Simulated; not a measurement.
# C4H6S: a spread of methods and bases

How do the results and run time of C4H6S respond when the settings are drawn wide?

Computed with an electronic-structure code, Gaussian basis. Level: the settings change from run to run.

## 1. The molecule

The structure was relaxed beforehand with PBE0-D4 in a triple-zeta def2 set.

SMILES `C=C1CCS1`, 11 atoms, charge 0, spin multiplicity 1.

Atoms are counted from 1 here; the program's logs count them from 0.

Bond lengths: C1–C2 1.324 Å, C1–H6 1.083 Å, C1–H7 1.084 Å, C2–C3 1.508 Å, C2–S5 1.763 Å, C3–C4 1.540 Å, C3–H8 1.092 Å, C3–H9 1.092 Å, C4–S5 1.829 Å, C4–H10 1.089 Å, C4–H11 1.089 Å. Angles: C2–C1–H6 122.0°, C2–C1–H7 120.2°, H6–C1–H7 117.8°, C1–C2–C3 133.0°, C1–C2–S5 132.0°, C3–C2–S5 95.0°, C2–C3–C4 95.8°, C2–C3–H8 113.1°, C2–C3–H9 112.9°, C4–C3–H8 113.5°, C4–C3–H9 113.3°, H8–C3–H9 108.1°, C3–C4–S5 91.3°, C3–C4–H10 115.0°, C3–C4–H11 114.9°, S5–C4–H10 112.6°, S5–C4–H11 112.4°, H10–C4–H11 109.6° and more.

## 2. B3LYP5/aug-pcseg-2

This run has atoms shaken by 0.08 Å, a grid of angular degree 11.

File in.yaml:

```yaml
crystal:
  periodic: [false, false, false]
  atoms:
    - {symbol: C, position_ang: [-0.611668, 1.875676, -0.661323]}
    - {symbol: C, position_ang: [-0.088662, 0.615548, 0.012983]}
    - {symbol: C, position_ang: [0.043637, -0.842945, -0.390344]}
    - {symbol: C, position_ang: [0.621198, -1.245863, 0.814768]}
    - {symbol: S, position_ang: [0.700542, 0.404638, 1.499606]}
    - {symbol: H, position_ang: [-0.540835, 2.891542, -0.231669]}
    - {symbol: H, position_ang: [-1.095786, 1.650047, -1.657005]}
    - {symbol: H, position_ang: [-1.215624, -1.249032, -0.516811]}
    - {symbol: H, position_ang: [0.612411, -0.952477, -1.236575]}
    - {symbol: H, position_ang: [1.484131, -1.597221, 0.702632]}
    - {symbol: H, position_ang: [0.070830, -1.753405, 1.562703]}
basis:
  gaussian: {orbitals: aug-pcseg-2, final_grid: {core_spheres: 5, valence_spheres: 4, degree: 11}}
hamiltonian: {xc: {name: B3LYP5}}
```

Command:

```sh
$ dft run in.yaml --threads 4 --pin off --events-out ev --progress --plain --max-ram 10444MiB
```

The log of the run:

```text
Functional definition: B3LYP5
  name "B3LYP5"
  cite "Stephens, Devlin, Chabalowski & Frisch, J. Phys. Chem. 98, 11623 (1994) doi:10.1021/j100096a001"
  cite "Becke, Phys. Rev. A 38, 3098 (1988) doi:10.1103/PhysRevA.38.3098"
  cite "Lee, Yang & Parr, Phys. Rev. B 37, 785 (1988) doi:10.1103/PhysRevB.37.785"
  cite "Vosko, Wilk & Nusair, Can. J. Phys. 58, 1200 (1980) doi:10.1139/p80-159"
  parameter a0 = 0.2
  parameter ax = 0.72
  parameter ac = 0.81
  exchange = (1 - a0 - ax)*slater_x + ax*b88_x + a0*exact_x
  correlation = (1 - ac)*vwn5_c + ac*lyp_c
1509 factors; their error is unknown
mean field evaluation 1: about -15056.3627 eV, gradient 8.8e1 eV
mean field evaluation 2: about -14985.1590 eV, gradient 1.6e2 eV
mean field evaluation 4: about -15074.8264 eV, gradient 1.7e1 eV
mean field evaluation 8: about -15075.4986 eV, gradient 1.4e-1 eV
mean field evaluation 16: about -15075.5631 eV, gradient 5.3e-3 eV
mean field -15075.56308875 eV, -554.0167249279 hartree, gradient 3.4e-5 eV, S^2 0.000000; 0 other end points of the search recorded, 0 dependent functions left out
reference -15075.56344459 eV, -554.0167380049 hartree; 23, 23 occupied and 349, 349 virtual orbitals, 1509 factors
Total energy: -15075.56344459 eV, -554.0167380049 hartree
```

It took 2.7 s on 4 threads, shared host; peak memory 0.94 GiB.

## 3. r2SCAN50/cc-pVDZ

Set apart from the defaults: density fitting with cc-pVTZ-jkfit, a point charge of 1.00 e beside it, D3(BJ) with three-body dispersion.

File in.yaml:

```yaml
crystal:
  periodic: [false, false, false]
  atoms:
    - {symbol: C, position_ang: [-0.552512, 1.800956, -0.647151]}
    - {symbol: C, position_ang: [-0.104722, 0.721329, -0.026012]}
    - {symbol: C, position_ang: [-0.072274, -0.740358, -0.396387]}
    - {symbol: C, position_ang: [0.594401, -1.215550, 0.907984]}
    - {symbol: S, position_ang: [0.667507, 0.497970, 1.543158]}
    - {symbol: H, position_ang: [-0.484228, 2.787051, -0.204759]}
    - {symbol: H, position_ang: [-1.004745, 1.717544, -1.628846]}
    - {symbol: H, position_ang: [-1.065973, -1.164464, -0.556725]}
    - {symbol: H, position_ang: [0.529104, -0.940421, -1.286007]}
    - {symbol: H, position_ang: [1.581810, -1.658304, 0.786093]}
    - {symbol: H, position_ang: [-0.022969, -1.862752, 1.529251]}
basis:
  gaussian: {orbitals: cc-pVDZ, fitting: {mean_field: cc-pVTZ-jkfit}, point_charges: [{charge: 1.00, position_ang: [4.793, 0.200, 0.225]}]}
hamiltonian: {xc: {name: r2SCAN50}, dispersion: d3bjatm}
output: {forces: true}
```

The command is unchanged.

The log of the run (excerpt; [...] marks lines left out):

```text
Functional definition: r2SCAN50
  name "r2SCAN50"
  cite "Bursch, Neugebauer, Ehlert & Grimme, J. Chem. Phys. 156, 134105 (2022) doi:10.1063/5.0086040"
  cite "Furness, Kaplan, Ning, Perdew & Sun, J. Phys. Chem. Lett. 11, 8208 (2020) doi:10.1021/acs.jpclett.0c02405"
  cite "Furness, Kaplan, Ning, Perdew & Sun, J. Phys. Chem. Lett. 11, 9248 (2020) doi:10.1021/acs.jpclett.0c03077"
  parent r2scan
[...]
617 factors; integrals over basis functions are off by at most 3.8e-2 eV
[...]
mean field -15076.29795154 eV, -554.0437306372 hartree, gradient 4.0e-5 eV, S^2 0.000000; 0 other end points of the search recorded, 0 dependent functions left out
[...]
reference -15076.29795694 eV, -554.0437308356 hartree; 23, 23 occupied and 81, 81 virtual orbitals, 617 factors
Total energy: -15076.38912601 eV, -554.0470812372 hartree
[...]
Atom 1 at    -0.104722     0.721329    -0.026012 Å, force    -0.146781     0.063258    -0.482319 eV/Å
Atom 2 at    -0.072274    -0.740358    -0.396387 Å, force     0.008818     0.015937     0.111118 eV/Å
Atom 3 at     0.594401    -1.215550     0.907984 Å, force    -0.230730     0.185993    -0.181582 eV/Å
Atom 4 at     0.667507     0.497970     1.543158 Å, force     0.301672     0.035940     0.303236 eV/Å
Atom 5 at    -0.484228     2.787051    -0.204759 Å, force    -0.020711    -0.018024     0.035789 eV/Å
Atom 6 at    -1.004745     1.717544    -1.628846 Å, force    -0.017076    -0.039902     0.028113 eV/Å
Atom 7 at    -1.065973    -1.164464    -0.556725 Å, force     0.061389     0.008916     0.009042 eV/Å
Atom 8 at     0.529104    -0.940421    -1.286007 Å, force    -0.056416    -0.016750    -0.021191 eV/Å
Atom 9 at     1.581810    -1.658304     0.786093 Å, force    -0.001514    -0.138756     0.010833 eV/Å
Atom 10 at    -0.022969    -1.862752     1.529251 Å, force     0.059059     0.001813     0.001923 eV/Å
Dipole moment:    -0.299728    -0.293948    -0.268038 e Å
```

Wall time 1 s (4 threads, shared host).

Largest force 0.508 eV/Å, dipole 2.39 D.

## 4. PBE0/aug-cc-pVDZ

Set apart from the defaults: D4 dispersion, high accuracy.

in.yaml: that of step 3 with these lines changed.

```diff
@@ -15,4 +15,5 @@
 basis:
-  gaussian: {orbitals: cc-pVDZ, fitting: {mean_field: cc-pVTZ-jkfit}, point_charges: [{charge: 1.00, position_ang: [4.793, 0.200, 0.225]}]}
-hamiltonian: {xc: {name: r2SCAN50}, dispersion: d3bjatm}
+  gaussian: {orbitals: aug-cc-pVDZ}
+hamiltonian: {xc: {name: PBE0}, dispersion: d4}
+accuracy: high
 output: {forces: true}
```

Launched as before.

The log of the run (excerpt; [...] marks lines left out):

```text
Functional definition: PBE0
  name "PBE0"
  cite "Adamo & Barone, J. Chem. Phys. 110, 6158 (1999) doi:10.1063/1.478522"
  cite "Perdew, Burke & Ernzerhof, Phys. Rev. Lett. 77, 3865 (1996) doi:10.1103/PhysRevLett.77.3865"
  parent pbe
[...]
3364 factors; integrals over basis functions are off by at most 3.9e-9 eV
[...]
mean field -15071.77194537 eV, -553.8774029784 hartree, gradient 4.0e-8 eV, S^2 0.000000; 0 other end points of the search recorded, 0 dependent functions left out
[...]
reference -15071.77195288 eV, -553.8774032545 hartree; 23, 23 occupied and 150, 150 virtual orbitals, 3364 factors
Total energy: -15071.98527941 eV, -553.8852428598 hartree
Atom 0 at    -0.552512     1.800956    -0.647151 Å, force    -0.097056     0.275520    -0.123045 eV/Å
Atom 1 at    -0.104722     0.721329    -0.026012 Å, force     0.024667    -0.355076    -0.054182 eV/Å
Atom 2 at    -0.072274    -0.740358    -0.396387 Å, force     0.019424    -0.023074     0.035955 eV/Å
Atom 3 at     0.594401    -1.215550     0.907984 Å, force    -0.046172    -0.075551    -0.118832 eV/Å
Atom 4 at     0.667507     0.497970     1.543158 Å, force     0.194036     0.271865     0.488652 eV/Å
Atom 5 at    -0.484228     2.787051    -0.204759 Å, force     0.012837     0.218158     0.092327 eV/Å
Atom 6 at    -1.004745     1.717544    -1.628846 Å, force    -0.097489    -0.021103    -0.212783 eV/Å
Atom 7 at    -1.065973    -1.164464    -0.556725 Å, force    -0.193804    -0.069106    -0.029015 eV/Å
Atom 8 at     0.529104    -0.940421    -1.286007 Å, force     0.115212    -0.025686    -0.170880 eV/Å
Atom 9 at     1.581810    -1.658304     0.786093 Å, force     0.204283    -0.075925    -0.033350 eV/Å
Atom 10 at    -0.022969    -1.862752     1.529251 Å, force    -0.135937    -0.120021     0.125154 eV/Å
Dipole moment:    -0.043132    -0.351335    -0.192432 e Å
```

It took 6 s on 4 threads, shared host; peak memory 0.96 GiB.

Largest force 0.592 eV/Å, dipole 1.94 D.

## 5. rPW86-PBE/cc-pVTZ-DK

This run has a grid of angular degree 11, the search for lower states set to off.

in.yaml: that of step 4 with these lines changed.

```diff
@@ -15,5 +15,5 @@
 basis:
-  gaussian: {orbitals: aug-cc-pVDZ}
-hamiltonian: {xc: {name: PBE0}, dispersion: d4}
-accuracy: high
+  gaussian: {orbitals: cc-pVTZ-DK, final_grid: {core_spheres: 5, valence_spheres: 4, degree: 11}}
+hamiltonian: {xc: {name: rPW86-PBE}}
+scf: {lower_state_search: off}
 output: {forces: true}
```

Same command.

The log of the run (excerpt; [...] marks lines left out):

```text
Functional definition: rPW86-PBE
  name "rPW86-PBE"
  cite "Murray, Lee & Langreth, J. Chem. Theory Comput. 5, 2754 (2009) doi:10.1021/ct900365q"
  cite "Perdew, Burke & Ernzerhof, Phys. Rev. Lett. 77, 3865 (1996) doi:10.1103/PhysRevLett.77.3865"
  parent pbe
[...]
1290 factors; their error is unknown
[...]
mean field -15133.25273567 eV, -556.1367803487 hartree, gradient 2.7e-6 eV, S^2 0.000000; 0 other end points of the search recorded, 0 dependent functions left out
[...]
reference -15133.25279891 eV, -556.1367826729 hartree; 23, 23 occupied and 215, 215 virtual orbitals, 1290 factors
Total energy: -15133.25279891 eV, -556.1367826729 hartree
Relativity: scalar
Atom 0 at    -0.552512     1.800956    -0.647151 Å, force    -0.094680     0.181672    -0.142872 eV/Å
Atom 1 at    -0.104722     0.721329    -0.026012 Å, force    -0.040972    -0.078070    -0.128277 eV/Å
Atom 2 at    -0.072274    -0.740358    -0.396387 Å, force    -0.168817    -0.008499    -0.381131 eV/Å
Atom 3 at     0.594401    -1.215550     0.907984 Å, force     0.048753    -0.680475    -0.083404 eV/Å
Atom 4 at     0.667507     0.497970     1.543158 Å, force     0.279287     0.522980     0.756021 eV/Å
Atom 5 at    -0.484228     2.787051    -0.204759 Å, force    -0.046049     0.209335    -0.031207 eV/Å
Atom 6 at    -1.004745     1.717544    -1.628846 Å, force    -0.038211     0.010704    -0.083148 eV/Å
Atom 7 at    -1.065973    -1.164464    -0.556725 Å, force    -0.071209    -0.049020     0.027946 eV/Å
Atom 8 at     0.529104    -0.940421    -1.286007 Å, force     0.070086    -0.032312    -0.041867 eV/Å
Atom 9 at     1.581810    -1.658304     0.786093 Å, force     0.119088    -0.025451     0.007781 eV/Å
Atom 10 at    -0.022969    -1.862752     1.529251 Å, force    -0.057277    -0.050863     0.100159 eV/Å
Dipole moment:    -0.026295    -0.339726    -0.153406 e Å
Checks for a lower state left out: stability, starts, cluster_reference, orbital_swaps, neighbouring_geometries, increment
```

Wall time 1.1 s (4 threads, shared host); peak memory 0.31 GiB.

Largest force 0.961 eV/Å, dipole 1.79 D.

## 6. rPW86-PBE/pcseg-2

This run has rVV10 dispersion.

in.yaml: that of step 5 with these lines changed.

```diff
@@ -15,5 +15,3 @@
 basis:
-  gaussian: {orbitals: cc-pVTZ-DK, final_grid: {core_spheres: 5, valence_spheres: 4, degree: 11}}
-hamiltonian: {xc: {name: rPW86-PBE}}
-scf: {lower_state_search: off}
-output: {forces: true}
+  gaussian: {orbitals: pcseg-2}
+hamiltonian: {xc: {name: rPW86-PBE}, dispersion: rvv10}
```

Launched as before.

The log of the run (excerpt; [...] marks lines left out):

```text
Functional definition: rPW86-PBE+rVV10
  name "rPW86-PBE+rVV10"
  cite "Murray, Lee & Langreth, J. Chem. Theory Comput. 5, 2754 (2009) doi:10.1021/ct900365q"
  cite "Perdew, Burke & Ernzerhof, Phys. Rev. Lett. 77, 3865 (1996) doi:10.1103/PhysRevLett.77.3865"
  cite "Vydrov & Van Voorhis, J. Chem. Phys. 133, 244103 (2010) doi:10.1063/1.3521275"
  cite "Sabatini, Gorni & de Gironcoli, Phys. Rev. B 87, 041108(R) (2013) doi:10.1103/PhysRevB.87.041108"
  parent "pbe"
[...]
1202 factors; their error is unknown
[...]
mean field -15097.39583552 eV, -554.8190635731 hartree, gradient 6.1e-5 eV, S^2 0.000000; 0 other end points of the search recorded, 0 dependent functions left out
reference -15097.39596090 eV, -554.8190681805 hartree; 23, 23 occupied and 215, 215 virtual orbitals, 1202 factors
Total energy: -15097.39596090 eV, -554.8190681805 hartree
```

Wall time 2.5 s (4 threads, shared host); peak memory 0.36 GiB.

(Continued in part 2 of 2.)
